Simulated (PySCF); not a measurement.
# HBS (hydrogen boron sulfide) at wB97X/def2-TZVPPD

What is the energy change on altering one bond length of HBS (hydrogen boron sulfide) at wB97X/def2-TZVPPD? 

Program for the calculation: PySCF 2.14.0.

1 further run of the same task is left out (set aside as unsound or not needed).

**The experiment to reproduce.**

NIST CCCBDB quotes, for the gas: dipole moment 1.3 D.

The runs below are set against these values where they give the same quantity.

### Step 1. The structure to begin with

HBS has 3 atoms, charge 0, and is taken as a singlet. SMILES: `B=S`. The shape is that of a PBE0-D4/def2-TZVP optimisation.

Bond lengths: B1–S2 1.598 Å, B1–H3 1.175 Å. Angles: S2–B1–H3 180.0°.

### Step 2. A single-point energy at wB97X/def2-TZVPPD

Input file job.py:

```python
# hydrogen boron sulfide
from pyscf import gto, dft

molecule = gto.Mole()
molecule.atom = '''
B     -0.073057    -0.027514     0.254641
S      0.754322     0.278999    -2.632937
H     -0.681265    -0.251485     2.378277
'''
molecule.charge = 0
molecule.max_memory = 1860
molecule.basis = 'def2-tzvppd'
molecule.verbose = 3
molecule.unit = 'bohr'
molecule.build()

calc0 = dft.RKS(molecule)
calc0.xc = 'wb97x'
calc0.grids.level = 5
calc0.conv_tol = 1e-10
calc0.kernel()
if not calc0.converged:
    calc0 = calc0.newton().run(calc0.mo_coeff, calc0.mo_occ)

energy = calc0.e_tot
print(f'total energy: {energy:.8f} hartree')
```

Started as:

```sh
$ OMP_NUM_THREADS=1 python job.py
```

What it wrote:

```text
converged SCF energy = -423.656700020281
total energy: -423.65670002 hartree
```

It took 12 s on 1 thread of Intel Xeon Platinum 8488C (Sapphire Rapids), shared host; peak memory 0.51 GiB.

### Step 3. The distorted shape at the same level

Input file run.py:

```python
from pyscf import gto, dft

mol = gto.M(
    atom='''
B      0.018175     0.006081    -0.063911
S      0.845554     0.312595    -2.951488
H     -0.681265    -0.251485     2.378277
''',
    spin=0,
    max_memory=1860,
    unit='bohr',
    verbose=4,
    basis='def2-tzvppd',
)

mf = dft.RKS(mol)
mf.xc = 'wb97x'
mf.grids.level = 5
mf.conv_tol = 1e-10
mf.kernel()
if not mf.converged:
    mf = mf.newton().run(mf.mo_coeff, mf.mo_occ)

e_tot = mf.e_tot
print('Final energy', e_tot)
```

Started as:

```sh
$ OMP_NUM_THREADS=1 python run.py
```

What it wrote:

```text
PySCF version 2.14.0

[INPUT] num. atoms = 3
[INPUT] num. electrons = 22
[INPUT] charge = 0
[INPUT] spin (= nelec alpha-beta = 2S) = 0
[INPUT] symmetry False subgroup None
[INPUT] Mole.unit = bohr
[INPUT] Symbol           X                Y                Z      unit          X                Y                Z       unit  Magmom
[INPUT]  1 B      0.009617795808   0.003217926620  -0.033820244727 AA    0.018175000000   0.006081000000  -0.063911000000 Bohr   0.0
[INPUT]  2 S      0.447447907402   0.165418150248  -1.561860187904 AA    0.845554000000   0.312595000000  -2.951488000000 Bohr   0.0
[INPUT]  3 H     -0.360509912597  -0.133080130888   1.258529989655 AA   -0.681265000000  -0.251485000000   2.378277000000 Bohr   0.0

nuclear repulsion = 31.3248544799774
number of shells = 37
number of NR pGTOs = 143
number of NR cGTOs = 105
basis = def2-tzvppd
ecp = {}

******** <class 'pyscf.dft.rks.RKS'> ********
method = RKS
initial guess = minao
damping factor = 0
level_shift factor = 0
DIIS = <class 'pyscf.scf.diis.CDIIS'>
diis_start_cycle = 1
diis_space = 8
diis_damp = 0
SCF conv_tol = 1e-10
SCF conv_tol_grad = None
SCF max_cycles = 50
direct_scf = True
direct_scf_tol = 1e-13
XC library pyscf.dft.libxc version 7.0.0
    S. Lehtola, C. Steigemann, M. J.T. Oliveira, and M. A.L. Marques.,  SoftwareX 7, 1–5 (2018)
XC functionals = wb97x
radial grids:
    Treutler-Ahlrichs [JCP 102, 346 (1995); DOI:10.1063/1.469408] (M4) radial grids

becke partition: Becke, JCP 88, 2547 (1988); DOI:10.1063/1.454033
pruning grids: <function nwchem_prune>
grids dens level: 5
symmetrized grids: False
atomic radii adjust function: <function treutler_atomic_radii_adjust>
small_rho_cutoff = 0
Set gradient conv threshold to 1e-05
Initial guess from minao.
tot grids = 109752
init E= -423.649978546524
  HOMO = -0.374884310332737  LUMO = -0.0178034962223539  gap/eV = 9.71666
cycle= 1 E= -423.594576201522  delta_E= 0.0554  |g|= 0.337  |ddm|= 1.31
  HOMO = -0.368883760242771  LUMO = 0.00841649729267258  gap/eV = 10.26686
cycle= 2 E= -423.600340734307  delta_E= -0.00576  |g|= 0.402  |ddm|= 0.582
  HOMO = -0.393615099323145  LUMO = 0.0289867770946238  gap/eV = 11.49958
cycle= 3 E= -423.644425147597  delta_E= -0.0441  |g|= 0.0286  |ddm|= 0.279
  HOMO = -0.401610654491011  LUMO = 0.0314940651043385  gap/eV = 11.78538
cycle= 4 E= -423.644805124012  delta_E= -0.00038  |g|= 0.0076  |ddm|= 0.0376
  HOMO = -0.400328381226069  LUMO = 0.0328286714946707  gap/eV = 11.78680
cycle= 5 E= -423.644851441992  delta_E= -4.63e-05  |g|= 0.00181  |ddm|= 0.0173
  HOMO = -0.400748078743184  LUMO = 0.0323480269155317  gap/eV = 11.78515
cycle= 6 E= -423.644853309424  delta_E= -1.87e-06  |g|= 0.000946  |ddm|= 0.003
  HOMO = -0.400640772768756  LUMO = 0.0324053645368135  gap/eV = 11.78379
cycle= 7 E= -423.644853633913  delta_E= -3.24e-07  |g|= 0.000233  |ddm|= 0.00108
  HOMO = -0.400660942574202  LUMO = 0.0324254269516887  gap/eV = 11.78488
cycle= 8 E= -423.644853663676  delta_E= -2.98e-08  |g|= 3.62e-05  |ddm|= 0.000427
  HOMO = -0.400664720843074  LUMO = 0.032427702989764  gap/eV = 11.78505
cycle= 9 E= -423.644853664335  delta_E= -6.58e-10  |g|= 3.77e-06  |ddm|= 8e-05
  HOMO = -0.400665407683192  LUMO = 0.0324276357327222  gap/eV = 11.78506
cycle= 10 E= -423.644853664341  delta_E= -6.76e-12  |g|= 7.11e-07  |ddm|= 8.06e-06
  HOMO = -0.400665173873671  LUMO = 0.0324278601051179  gap/eV = 11.78506
Extra cycle  E= -423.644853664342  delta_E= -5.12e-13  |g|= 2.87e-07  |ddm|= 1.57e-06
converged SCF energy = -423.644853664342
Final energy -423.6448536643418
```

Run time: 12 s. Hardware: 1 thread of Intel Xeon Platinum 8488C (Sapphire Rapids), shared host; peak memory 0.51 GiB.

### Step 4. Results

Level: wB97X/def2-TZVPPD.

```
                                                         quantity          value
                                        first shape: total energy  -423.65670 Eh
                                       first shape: dipole moment         1.60 D
                                         first shape: HOMO energy      -10.85 eV
                                         first shape: LUMO energy        0.90 eV
                                       first shape: HOMO–LUMO gap       11.76 eV
                                    distorted shape: total energy  -423.64485 Eh
                                   distorted shape: dipole moment         1.53 D
                                     distorted shape: HOMO energy      -10.90 eV
                                     distorted shape: LUMO energy        0.88 eV
                                   distorted shape: HOMO–LUMO gap       11.79 eV
energy change with the B1–H3 bond stretched from 1.175 to 1.351 Å       0.322 eV
```

In words: With the B1–H3 bond stretched from 1.175 to 1.351 Å the energy rises by 0.32 eV (7.4 kcal/mol). The first shape isn't relaxed at this level, so the change isn't measured from a minimum. The measured dipole moment is 1.30 D (NIST CCCBDB); the computed value is 0.30 D (23 %) too high.
